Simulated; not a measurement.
# AlSiH2 (quartet): correlated methods under varied settings at distance Si1–Al2 = 2.990 Å

Aim: run AlSiH2 (quartet) at one geometry under a spread of methods and options, and see what each costs and gives.

Computed with an electronic-structure code, Gaussian basis. Level: the settings change from run to run.

36 further runs of the same task are left out: 14 for a known fault of the program, 14 that didn't finish, 8 set aside as unsound or not needed.

**1. The system**

The geometry derives from a PBE0/def2-TZVP stationary point (not a proven minimum). One bond is set to the value named and the two fragments are kept rigid.

4 atoms, charge 0, spin multiplicity 4.

Atoms are counted from 1 here; the program's logs count them from 0.

Bond lengths: Al2–H3 1.583 Å, Al2–H4 1.583 Å. Angles: H3–Al2–H4 125.2°.

**2. MP2 on ROHF/cc-pVDZ**

Contents of in.yaml:

```yaml
crystal:
  periodic: [false, false, false]
  atoms:
    - {symbol: Si, position_ang: [0.000000, 0.000000, 1.544615]}
    - {symbol: Al, position_ang: [0.000000, 0.000000, -1.445385]}
    - {symbol: H, position_ang: [0.000000, 1.405470, -2.174035]}
    - {symbol: H, position_ang: [0.000000, -1.405470, -2.174035]}
basis:
  gaussian: {orbitals: cc-pVDZ}
magnetization: {spin_polarized: false, initial_magnetization: 3}
correlation: {method: mp2, electrons: outside_noble_gas}
```

Command:

```sh
> dft run in.yaml --threads 1 --pin off --events-out ev --progress --plain --max-ram 2393MiB
```

Standard output:

```text
Functional definition: HF
  name "HF"
  cite "Fock, Z. Phys. 61, 126 (1930) doi:10.1007/BF01340294"
  parent pbe
  exchange = exact_x
  correlation = 0
451 factors; integrals over basis functions are off by at most 1.0e-3 eV
mean field evaluation 1: about -14473.0152 eV, gradient 8.1e0 eV
mean field evaluation 2: about -14473.0174 eV, gradient 8.1e0 eV
mean field evaluation 4: about -14473.8841 eV, gradient 6.2e-1 eV
mean field evaluation 8: about -14473.8943 eV, gradient 1.1e-2 eV
mean field -14473.89426457 eV, -531.9058034649 hartree, gradient 2.5e-6 eV, S^2 3.750000; 0 other end points of the search recorded, 0 dependent functions left out
mean field evaluation 16: about -14473.8070 eV, gradient 2.3e0 eV
10 core orbitals not correlated: weight in the atoms' cores, before any rotation towards them, 1.000 or more for the frozen orbitals, at most 0.000 for the correlated occupied ones
reference -14473.89426457 eV, -531.9058034649 hartree; 6, 3 occupied and 30, 33 virtual orbitals, 451 factors
second order -3.15149431 eV of doubles, -0.03226714 eV of singles
Total energy: -14477.07802601 eV, -532.0228045401 hartree
```

It took 0.33 s on 1 thread of Intel Xeon 6975P-C, shared host.

**3. BCCD(T) on ROHF/cc-pVDZ**

in.yaml, as its differences from that of step 2:

```diff
@@ -10,2 +10,3 @@
 magnetization: {spin_polarized: false, initial_magnetization: 3}
-correlation: {method: mp2, electrons: outside_noble_gas}
+correlation: {method: bccd_t, electrons: outside_noble_gas, diis_vectors: 12}
+output: {forces: true}
```

Launched as before.

Standard output:

```text
Functional definition: HF
  name "HF"
  cite "Fock, Z. Phys. 61, 126 (1930) doi:10.1007/BF01340294"
  parent pbe
  exchange = exact_x
  correlation = 0
451 factors; integrals over basis functions are off by at most 1.0e-3 eV
mean field evaluation 1: about -14473.0152 eV, gradient 8.1e0 eV
mean field evaluation 2: about -14473.0174 eV, gradient 8.1e0 eV
mean field evaluation 4: about -14473.8841 eV, gradient 6.2e-1 eV
mean field evaluation 8: about -14473.8943 eV, gradient 1.1e-2 eV
mean field evaluation 16: about -14473.8892 eV, gradient 2.8e-1 eV
mean field evaluation 32: about -14471.2288 eV, gradient 4.6e0 eV
mean field evaluation 64: about -14471.6825 eV, gradient 1.6e-4 eV
mean field -14473.89426457 eV, -531.9058034649 hartree, gradient 2.5e-6 eV, S^2 3.750000; 3 other end points of the search recorded, 0 dependent functions left out
determinant -14473.89426457 eV, -531.9058034649 hartree, with singles and doubles -14478.02643282 eV, -532.0576578472 hartree
determinant -14471.68252848 eV, -531.8245236629 hartree, with singles and doubles -14475.93691694 eV, -531.9808695551 hartree
determinant -14471.27536129 eV, -531.8095605446 hartree, with singles and doubles -14475.45134185 eV, -531.9630249996 hartree
determinant -14471.14952624 eV, -531.8049361917 hartree, with singles and doubles -14475.62785388 eV, -531.9695116971 hartree
10 core orbitals not correlated: weight in the atoms' cores, before any rotation towards them, 1.000 or more for the frozen orbitals, at most 0.000 for the correlated occupied ones
reference -14473.89426457 eV, -531.9058034649 hartree; 6, 3 occupied and 30, 33 virtual orbitals, 451 factors
second order -3.15149431 eV of doubles, -0.03226714 eV of singles
cycle   1  -4.13038271 eV  change    1.8e-3 eV  update   5.5e-3
cycle   2  -4.12880296 eV  change    1.6e-3 eV  update   1.9e-3
cycle   3  -4.12797297 eV  change    8.3e-4 eV  update   1.3e-3
cycle   4  -4.12787201 eV  change    1.0e-4 eV  update   6.9e-4
cycle   5  -4.12801737 eV  change   -1.5e-4 eV  update   3.4e-4
cycle   6  -4.12804390 eV  change   -2.7e-5 eV  update   1.3e-4
cycle   7  -4.12807395 eV  change   -3.0e-5 eV  update   3.8e-5
cycle   8  -4.12807651 eV  change   -2.6e-6 eV  update   1.3e-5
cycle   9  -4.12807366 eV  change    2.9e-6 eV  update   5.2e-6
cycle  10  -4.12807287 eV  change    7.8e-7 eV  update   2.1e-6
cycle  11  -4.12807326 eV  change   -3.9e-7 eV  update   9.0e-7
perturbative correction -0.11216203 eV, -0.0041218786 hartree
the calculation of the forces begins
Total energy: -14478.13449985 eV, -532.0616292376 hartree
Atom 0 at     0.000000     0.000000     1.544615 Å, force     0.000000    -0.000000    -1.497147 eV/Å
Atom 1 at     0.000000     0.000000    -1.445385 Å, force    -0.000000    -0.000000     1.317691 eV/Å
Atom 2 at     0.000000     1.405470    -2.174035 Å, force    -0.000000     0.029151     0.089728 eV/Å
Atom 3 at     0.000000    -1.405470    -2.174035 Å, force    -0.000000    -0.029151     0.089728 eV/Å
Dipole moment:     0.000000     0.000000    -0.397908 e Å
```

It took 2.7 s on 1 thread of Intel Xeon 6975P-C, shared host.

From the report: correlation -4.2402 eV; largest double amplitude 0.06.

**4. HF/6-31G**

Contents of in.yaml:

```yaml
crystal:
  periodic: [false, false, false]
  atoms:
    - {symbol: Si, position_ang: [0.000000, 0.000000, 1.544615]}
    - {symbol: Al, position_ang: [0.000000, 0.000000, -1.445385]}
    - {symbol: H, position_ang: [0.000000, 1.405470, -2.174035]}
    - {symbol: H, position_ang: [0.000000, -1.405470, -2.174035]}
basis:
  gaussian: {orbitals: 6-31G}
magnetization: {spin_polarized: true, initial_magnetization: 3}
hamiltonian: {xc: hf}
output: {orbitals: {seedname: orbitals}}
```

Same command.

Standard output:

```text
Functional definition: HF
  name "HF"
  cite "Fock, Z. Phys. 61, 126 (1930) doi:10.1007/BF01340294"
  parent pbe
  exchange = exact_x
  correlation = 0
342 factors; integrals over basis functions are off by at most 1.5e-4 eV
mean field evaluation 1: about -14471.5541 eV, gradient 5.9e0 eV
mean field evaluation 2: about -14471.5570 eV, gradient 5.9e0 eV
mean field evaluation 4: about -14472.2477 eV, gradient 9.0e-1 eV
mean field evaluation 8: about -14472.2904 eV, gradient 2.9e-3 eV
mean field -14472.29036995 eV, -531.8468614248 hartree, gradient 2.7e-5 eV, S^2 3.763954; 0 other end points of the search recorded, 0 dependent functions left out
reference -14472.29036995 eV, -531.8468614248 hartree; 16, 13 occupied and 14, 17 virtual orbitals, 342 factors
Total energy: -14472.29036995 eV, -531.8468614248 hartree
```

It took 0.18 s on 1 thread of Intel Xeon 6975P-C, shared host.

From the report: ⟨S²⟩ of the determinant 3.764 (pure quartet: 3.75).

**5. HF/cc-pVDZ**

in.yaml, as its differences from that of step 4:

```diff
@@ -8,4 +8,4 @@
 basis:
-  gaussian: {orbitals: 6-31G}
-magnetization: {spin_polarized: true, initial_magnetization: 3}
+  gaussian: {orbitals: cc-pVDZ}
+magnetization: {spin_polarized: false, initial_magnetization: 3}
 hamiltonian: {xc: hf}
```

The command is unchanged.

Standard output:

```text
Functional definition: HF
  name "HF"
  cite "Fock, Z. Phys. 61, 126 (1930) doi:10.1007/BF01340294"
  parent pbe
  exchange = exact_x
  correlation = 0
451 factors; integrals over basis functions are off by at most 1.0e-3 eV
mean field evaluation 1: about -14473.0152 eV, gradient 8.1e0 eV
mean field evaluation 2: about -14473.0174 eV, gradient 8.1e0 eV
mean field evaluation 4: about -14473.8841 eV, gradient 6.2e-1 eV
mean field evaluation 8: about -14473.8943 eV, gradient 1.1e-2 eV
mean field evaluation 16: about -14473.1357 eV, gradient 6.7e0 eV
mean field -14473.89426457 eV, -531.9058034649 hartree, gradient 2.8e-5 eV, S^2 3.750000; 1 other end points of the search recorded, 0 dependent functions left out
reference -14473.89426457 eV, -531.9058034649 hartree; 16, 13 occupied and 30, 33 virtual orbitals, 451 factors
Total energy: -14473.89426457 eV, -531.9058034649 hartree
```

It took 0.27 s on 1 thread of Intel Xeon 6975P-C, shared host.

**6. HF/STO-3G**

in.yaml, as its differences from that of step 5:

```diff
@@ -8,5 +8,7 @@
 basis:
-  gaussian: {orbitals: cc-pVDZ}
+  gaussian: {orbitals: STO-3G}
 magnetization: {spin_polarized: false, initial_magnetization: 3}
 hamiltonian: {xc: hf}
-output: {orbitals: {seedname: orbitals}}
+accuracy: high
+scf: {lower_state_search: off}
+output: {forces: true, orbitals: {seedname: orbitals}}
```

Same command.

Standard output:

```text
Functional definition: HF
  name "HF"
  cite "Fock, Z. Phys. 61, 126 (1930) doi:10.1007/BF01340294"
  parent pbe
  exchange = exact_x
  correlation = 0
these checks for a lower state are left out or cut short: stability, starts, cluster_reference, orbital_swaps, neighbouring_geometries, increment
326 factors; integrals over basis functions are off by at most 7.8e-9 eV
mean field evaluation 1: about -14299.8462 eV, gradient 1.2e1 eV
mean field evaluation 2: about -14299.8502 eV, gradient 1.2e1 eV
mean field evaluation 4: about -14301.2527 eV, gradient 1.2e0 eV
mean field evaluation 8: about -14301.2814 eV, gradient 4.0e-2 eV
mean field -14301.28149755 eV, -525.5624012783 hartree, gradient 3.6e-8 eV, S^2 3.750000; 0 other end points of the search recorded, 0 dependent functions left out
the calculation of the forces begins
reference -14301.28149755 eV, -525.5624012783 hartree; 16, 13 occupied and 4, 7 virtual orbitals, 326 factors
Total energy: -14301.28149755 eV, -525.5624012783 hartree
Atom 0 at     0.000000     0.000000     1.544615 Å, force     0.000000    -0.000000    -1.961773 eV/Å
Atom 1 at     0.000000     0.000000    -1.445385 Å, force    -0.000000    -0.000000     0.727052 eV/Å
Atom 2 at     0.000000     1.405470    -2.174035 Å, force     0.000000    -1.985724     0.617360 eV/Å
Atom 3 at     0.000000    -1.405470    -2.174035 Å, force     0.000000     1.985724     0.617360 eV/Å
Dipole moment:    -0.000000     0.000000    -0.122695 e Å
Checks for a lower state left out: stability, starts, cluster_reference, orbital_swaps, neighbouring_geometries, increment
```

Run time: 0.15 s. Hardware: 1 thread of Intel Xeon 6975P-C, shared host.

(Continued in part 2 of 2.)
